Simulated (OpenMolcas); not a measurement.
# One shape, several levels: H2O (water)

Wanted: a comparison of 6 runs (HF/pcseg-0, B3LYP/pcseg-0, M06-2X/pcseg-0, PBE/pcseg-0, SVWN5/pcseg-0, ACPF/pcseg-0) of H2O (water). 

Program for the calculation: OpenMolcas 26.06.

**What is known from experiment.**

The water molecule has been measured as vapour, isolated in solid neon, and enclosed singly in $\mathrm{C_{60}}$, where the cage alters its properties.

Infrared absorption of solid $\mathrm{H_2O@C_{60}}$ at 5 K puts the bending fundamental $\nu_2$ at $1569.2\ \mathrm{cm^{-1}}$ for ortho and $1571.0\ \mathrm{cm^{-1}}$ for para water, and the symmetric stretch $\nu_1$ at $3573.2$ and $3573.7\ \mathrm{cm^{-1}}$ respectively [2]. The antisymmetric stretch $\nu_3$, an average of two rovibrational lines, is $3659.6\ \mathrm{cm^{-1}}$ [2]. Combination bands lie at $5205.2$ ($\nu_2+\nu_3$), $6716.6$ ($2\nu_2+\nu_3$, 10 K) and $7065.8\ \mathrm{cm^{-1}}$ ($\nu_1+\nu_3$) [2]. The overtones $2\nu_2$, $3105.5\ \mathrm{cm^{-1}}$ at 10 K, and $2\nu_1$, $7027.0\ \mathrm{cm^{-1}}$, are estimates from para lines less their rotational energy [2]. Relative to free water, the cage lowers the bend and its overtone by 1.6% and the other frequencies by about 2.4% [2]. In solid neon at 6.5 K, a water band in the bending region appears at $1595.9\ \mathrm{cm^{-1}}$ [3]. Anharmonicity places the fundamentals of free water below its harmonic wavenumbers, by roughly $180\ \mathrm{cm^{-1}}$ for the stretches and $50\ \mathrm{cm^{-1}}$ for the bend, and the cage shift is additional.

The caged molecule also absorbs at $110\ \mathrm{cm^{-1}}$ through quantised motion of its centre of mass [2]. Fitted ground-state rotational constants, which absorb translation–rotation coupling, are $A=24.15\pm0.17$, $B=15.3\pm0.8$ and $C=8.48\pm0.07\ \mathrm{cm^{-1}}$ [2]. The dipole moment is $0.50\pm0.05$ D from infrared intensities, against $0.51\pm0.05$ D from earlier dielectric measurements [2]. Both are about a quarter of the free-molecule value, a reduction ascribed to the opposing dipole induced in the cage [2].

For $\mathrm{H_2{}^{17}O}$ vapour at 0.1–0.3 Pa, Lamb-dip spectroscopy gives $216698971.73\pm0.02$ MHz for the $1_{11}\leftarrow0_{00}$ line of the $(200)\leftarrow(000)$ overtone, with hyperfine structure removed [4]. This is a single rovibrational line, not the band origin. The $^{17}\mathrm{O}$ quadrupole coupling constants in the excited (200) state are $\chi_{aa}=-8.86\pm0.09$ and $\chi_{bb}=-1.86\pm0.14$ MHz, with $3\sigma$ uncertainties [4].

Electron impact gives an appearance energy of $12.6\pm0.5$ eV for $\mathrm{H_2O^+}$, measured on residual water from a copper carboxylate sample [5]. Emission from excited $\mathrm{H_2O^+}$ in high bending levels begins at $15.8\pm0.3$ eV, compared with an earlier $15.0\pm0.5$ eV [1]; these are not lowest ionisation energies.

Dissociation to $\mathrm{OH}(A\,^2\Sigma^+)$ has an emission threshold of $9.4\pm0.3$ eV, just above the thermochemical minimum, while an earlier measurement gave $9.0\pm0.3$ eV [1]. The two agree within their uncertainties. Balmer-$\alpha$ emission from the hydrogen fragment starts at $17.74\pm0.3$ eV, and emission from $\mathrm{OH^+}(A\,^3\Pi)$ at about $23.0\pm0.3$ eV [1]. The latter exceeds its thermochemical minimum by more than 1 eV, so it is better read as an onset of detectable emission than as a reaction energy.

Sources

[1] "Diagnostics of collisions between electrons and water molecules in near-ultraviolet and visible wavelengths" (2019, arXiv:1909.08878)
[2] "Infrared spectroscopy of endohedral water in C$_{60}$" (2021, arXiv:2102.06389)
[3] "Separate silicate and carbonaceous solids formed from mixed atomic and molecular species diffusing in neon ice" (2020, arXiv:2002.10728)
[4] "Hyperfine-Resolved Near-Infrared Spectra of H217O" (2021, doi:10.1021/acs.jpca.1c05681)
[5] "Electron interaction with copper(II) carboxylate compounds" (2018, doi:10.3762/bjnano.9.38)

This is context; the session makes no direct comparison.

## (1) The system as given

H2O: 3 atoms, total charge 0, spin state singlet. As SMILES, `O`. The O1–H3 distance was set to 1.679 Å, away from the relaxed value. At this shape a bond of the SMILES string is far longer than usual.

Bond lengths: O1–H2 0.960 Å. A long bond or contact: O1–H3 1.679 Å.

## (2) The energy at HF/pcseg-0 (run 1)

Input file coord.xyz:

```xyz
3

O     -0.406881     0.911841    -0.115024
H      0.362319     1.260041     0.340876
H     -0.163800    -0.748600    -0.174700
```

Input file calc.input:

```
&GATEWAY
 BasLib=$CurrDir
 Coord=coord.xyz
 Basis=pcseg-0
 Group=NoSym

&SEWARD

&SCF
 Thresholds=1e-10 1e-07 1e-07 1e-05
 PrOrbitals=1 1
```

The basis set pcseg-0 is read from a file made from the Basis Set Exchange's data (not shown).

Command:

```
$ export MOLCAS_MEM=1860
$ pymolcas calc.input > calc.log
```

Log:

```text
--- Start Module: gateway ---
[...]
--- Stop Module: gateway /rc=_RC_ALL_IS_WELL_ ---
--- Start Module: seward ---
[...]
      Basis functions           13
--- Stop Module: seward /rc=_RC_ALL_IS_WELL_ ---
--- Start Module: scf ---
[...]
       Convergence after  12 Iterations
[...]
::    Total SCF energy                                -75.6290854380
[...]
      Total spin, S                                     0.0000000000
[...]
      Total electronic charge=   10.000000
      Total            charge=   -0.000000
[...]
      Dipole Moment (debye):
      Origin of the operator (angstrom)=   -0.3502    0.8384   -0.0929
                   X=  1.9212E+00               Y= -1.0327E+00               Z=  9.1976E-01           Total=  2.3671E+00
      Quadrupole Moment (debye*angstrom):
[...]
--- Stop Module: scf /rc=_RC_ALL_IS_WELL_ ---
[...]
```

Run time: 1.6 s. Hardware: 1 thread of Arm Neoverse V1, shared host; peak memory 0.37 GiB.

## (3) The energy at B3LYP/pcseg-0 (run 2)

coord.xyz is that of step 2.

Input file calc.inp:

```
>>> EXPORT MOLCAS_PRINT=2

&GATEWAY
  BasLib=$CurrDir
  Coord=coord.xyz
  Basis=pcseg-0
  Group=NoSym

&SEWARD
  GridInput
  Grid=UltraFine
  End of Grid

&SCF
  KSDFT=B3LYP
  Thresholds=1e-10 1e-07 1e-07 1e-05
  PrOrbitals=1 1
```

The basis set pcseg-0 is read from a file made from the Basis Set Exchange's data (not shown).

Command:

```
$ export MOLCAS_MEM=1860
$ pymolcas calc.inp > calc.log
```

Log:

```text
--- Start Module: gateway ---
[...]
--- Stop Module: gateway /rc=_RC_ALL_IS_WELL_ ---
--- Start Module: seward ---
[...]
      Basis functions           13
--- Stop Module: seward /rc=_RC_ALL_IS_WELL_ ---
--- Start Module: scf ---
[...]
       Convergence after  12 Iterations
[...]
::    Total KS-DFT energy                             -76.0662915400
[...]
      Total spin, S                                     0.0000000000
[...]
      Total electronic charge=   10.000000
      Total            charge=   -0.000000
[...]
      Dipole Moment (debye):
      Origin of the operator (angstrom)=   -0.3502    0.8384   -0.0929
                   X=  1.7257E+00               Y= -8.3114E-01               Z=  8.3728E-01           Total=  2.0905E+00
      Quadrupole Moment (debye*angstrom):
[...]
--- Stop Module: scf /rc=_RC_ALL_IS_WELL_ ---
[...]
```

It took 3.6 s on 1 thread of Arm Neoverse V1, shared host; peak memory 0.37 GiB.

Runs 3 to 5 aren't shown in full; the table further down has their settings and results.

## (4) The energy at ACPF/pcseg-0 (run 6)

coord.xyz is that of step 3.

Input file calc.inp:

```
&GATEWAY
BASLIB=$CurrDir
COORD=coord.xyz
BASIS=pcseg-0
GROUP=NoSym
&SEWARD
&SCF
THRESHOLDS=1e-10 1e-07 1e-07 1e-05
PRORBITALS=1 1
&MOTRA
FROZEN=1
&GUGA
ELECTRONS=8
SPIN=1
INACTIVE=4
ACTIVE=0
CIALL=1
&CPF
ACPF
```

The basis set pcseg-0 is read from a file made from the Basis Set Exchange's data (not shown).

Command:

```
$ export MOLCAS_MEM=1860
$ pymolcas calc.inp > calc.log
```

Log:

```text
--- Start Module: gateway ---
[...]
--- Stop Module: gateway /rc=_RC_ALL_IS_WELL_ ---
[...]
      Basis functions           13
[...]
       Convergence after  12 Iterations
[...]
::    Total SCF energy                                -75.6290854380
[...]
      Total spin, S                                     0.0000000000
[...]
      *** WARNING: Default frozen orbitals is overwritten by user input.
      *** Default values:   1
[...]
--- Start Module: guga ---
[...]
--- Stop Module: guga /rc=_RC_ALL_IS_WELL_ ---
--- Start Module: cpf ---
[...]
      Active orbitals                            0       0
[...]
      Spin quantum number                      0.0
[...]
     FINAL ACPF ENERGY         -75.81080183
     FINAL CORRELATION ENERGY   -0.18171639  REFERENCE ENERGY     -75.62908544
[...]
      Title:  ACPF natural orbitals
[...]
      Total electronic charge=   10.000000
      Total            charge=    0.000000
[...]
      Dipole Moment (debye):
      Origin of the operator (angstrom)=   -0.3502    0.8384   -0.0929
                   X=  1.6820E+00               Y= -1.5520E-01               Z=  8.9142E-01           Total=  1.9099E+00
      Quadrupole Moment (debye*angstrom):
[...]
--- Stop Module: cpf /rc=_RC_ALL_IS_WELL_ ---
[...]
```

Run time: 1.8 s. Hardware: 1 thread of Arm Neoverse V1, shared host; peak memory 0.37 GiB.

## (5) Overview of the runs

| run | level | integration grid | frozen core orbitals | energy (Eh) | dipole moment (D) of the reference | HOMO energy (eV) | LUMO energy (eV) | wall time |
| --- | --- | --- | --- | --- | --- | --- | --- | --- |
| 1 | HF/pcseg-0 | – | – | -75.629085 | 2.37 | -12.45 | 1.11 | 1.6 s |
| 2 | B3LYP/pcseg-0 | UltraFine | – | -76.066292 | 2.09 | -7.59 | -3.09 | 3.6 s |
| 3 | M06-2X/pcseg-0 | UltraFine | – | -76.020795 | 2.28 | -10.08 | -1.71 | 3.6 s |
| 4 | PBE/pcseg-0 | UltraFine | – | -75.988834 | 2.04 | -5.73 | -3.82 | 3.6 s |
| 5 | SVWN5/pcseg-0 | UltraFine | – | -75.510631 | 2.18 | -5.65 | -3.82 | 3.3 s |
| 6 | ACPF/pcseg-0 | – | 1 | -75.810802 | 2.37 | -12.45 | 1.11 | 1.8 s |

## (6) Results

| quantity | value |
| --- | --- |
| run 6: total energy | -75.81080 Eh |
| run 6: dipole moment (mean-field density) | 2.37 D |
| run 6: HOMO energy (Hartree–Fock orbitals) | -12.45 eV |
| run 6: LUMO energy (Hartree–Fock orbitals) | 1.11 eV |
| run 6: HOMO–LUMO gap (Hartree–Fock orbitals) | 13.56 eV |
| run 6: correlation energy (1 core orbital frozen) | -181.7 mEh |

**Reading.** Over runs 1, 2, 3, 4, 5 the dipole moment (its size) runs from 2.04 D (PBE/pcseg-0) to 2.37 D (HF/pcseg-0). Over runs 1, 2, 3, 4, 5 the HOMO–LUMO gap runs from 1.83 eV (SVWN5/pcseg-0) to 13.56 eV (HF/pcseg-0). Exact exchange widens orbital gaps. Totals of different functionals can't be ranked against each other. In runs 1, 2, 3, 4, 5, 6 a closed-shell determinant meets a far-stretched bond, which it describes badly. All runs together took 18 s, the longest 3.6 s.
